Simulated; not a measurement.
Question: Pd (fcc (Cu type), space group No. 225) is relaxed with the unnamed program at the r²SCAN level (PAW). What lattice parameters of the conventional cell result?

Answer: a = 3.907 Å.

Measured, for comparison: a (Å) 3.876 [static lattice; 0 K; as given in Daniel Mejia-Rodriguez, S. B. Trickey, Physical review. B. (2018), arXiv:1807.09216] against 3.907. The calculation is for a static lattice.

Space group Fm-3m (fcc (Cu type)). The cell was relaxed with r²SCAN under the symmetry of its start. No spin polarisation was allowed.

Potentials: the later of the program's two PAW sets.
